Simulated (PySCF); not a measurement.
## Working out the ionisation energy of F

F [He] 2s2 2p5 (2P) → F⁺ [He] 2s2 2p4 (3P). Calculation: PySCF 2.14, in aug-cc-pVTZ with one added diffuse shell each of s, p, d, f type (6s5p4d3f, 62 functions); no relativity, point nucleus. Frozen: 1s2. Energies in hartree (1 hartree = 27.21139 eV):

```
            part   F (lower)  F⁺ (upper)
             UHF  -99.406911  -98.831016
CCSD correlation   -0.216800   -0.160454
             (T)   -0.004399   -0.002204
```

What does Hartree-Fock give?

(-98.831016) − (-99.406911) = 0.575895 hartree = 15.671 eV.

What do CCSD and CCSD(T) give?

The CCSD correlation energies differ by 0.056346 hartree = 1.533 eV and the triples by 0.002195 hartree = 0.060 eV, so CCSD gives 17.204 eV and CCSD(T) 17.264 eV.

Measured between the centres of the two terms (NIST): 17.427 eV, so CCSD(T) (valence) is off by -0.163 eV.

What remains against the reference includes basis incompleteness, the frozen core and higher excitations.
